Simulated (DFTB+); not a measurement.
**C3H6 (propene) at DFTB1**

Wanted: energy and forces of C3H6 (propene). 

The calculation is run with DFTB+ 25.1.

3 further runs of the same task are left out: 3 set aside as unsound or not needed.

## Step 1: The structure to begin with

C3H6: 9 atoms, total charge 0, spin state singlet. As SMILES, `C=CC`. The coordinates come from a PBE0-D4/def2-TZVP relaxation.

Bond lengths: C1–C2 1.325 Å, C2–C3 1.490 Å, C1–H4 1.086 Å, C1–H5 1.084 Å, C2–H6 1.088 Å, C3–H7 1.095 Å, C3–H8 1.095 Å, C3–H9 1.092 Å. Some angles: C1–C2–C3 125.1°, C1–C2–H6 118.7°, C3–C2–H6 116.2°, C2–C1–H4 121.4°, C2–C1–H5 121.6°, C2–C3–H7 111.0°, C2–C3–H8 111.0°, C2–C3–H9 111.5°, H4–C1–H5 117.0°, H7–C3–H8 106.6°.

## Step 2: Energy and forces at DFTB1

Contents of dftb_in.hsd:

```
Geometry {
  TypeNames {
    "C" "H"
  }
  TypesAndCoordinates [Angstrom] {
    1 -1.129400 0.554100 -0.580200
    1 0.157600 0.266300 -0.447400
    1 0.744900 -0.543600 0.656400
    2 -1.864800 0.202700 0.137400
    2 -1.495500 1.149800 -1.408200
    2 0.857000 0.641500 -1.192300
    2 1.261600 -1.425300 0.264300
    2 1.490400 0.033400 1.212800
    2 -0.021900 -0.879100 1.357300
  }
}

Hamiltonian = DFTB {
  SCC = No
  SlaterKosterFiles = Type2FileNames {
    Prefix = "slakos/"
    Separator = ""
    Suffix = ".spl"
    LowerCaseTypeName = Yes
  }
  MaxAngularMomentum {
    C = "p"
    H = "s"
  }
  Charge = 0
  Filling = Fermi {
    Temperature [Kelvin] = 300
  }
}

Analysis {
  PrintForces = Yes
}

Options {
  WriteResultsTag = Yes
}

InputVersion = 25.1
```

Started as:

```console
$ dftb+ > output.log
```

What values should one expect? Wanted: total energy; dipole moment; HOMO energy; LUMO energy; HOMO–LUMO gap; largest force on an atom.

Answer, from the run:

At DFTB1:

| quantity | value |
| --- | --- |
| total energy | -7.39179 Eh |
| dipole moment | 0.70 D |
| HOMO energy | -7.40 eV |
| LUMO energy | -1.41 eV |
| HOMO–LUMO gap | 5.98 eV |
| largest force on an atom | 0.792 eV/Å |

**Reading.** The dipole comes from point charges on the atoms alone, without atomic dipoles, so it is partial. The largest force is 0.79 eV/Å: the shape isn't a stationary point for this species at this level. Experiment gives 0.36 D for the dipole moment (NIST CCCBDB), so the computed value is 0.34 D (95 %) too high.

**Sources of the measured values.**

NIST CCCBDB quotes, for the gas: dipole moment 0.36 D.

Time and hardware: the DFTB+ run behind this (9 atoms in its input) took 0.04 s of wall time on one thread of Intel Xeon 6975P-C (Granite Rapids). The host was shared with other jobs, which can slow a run.
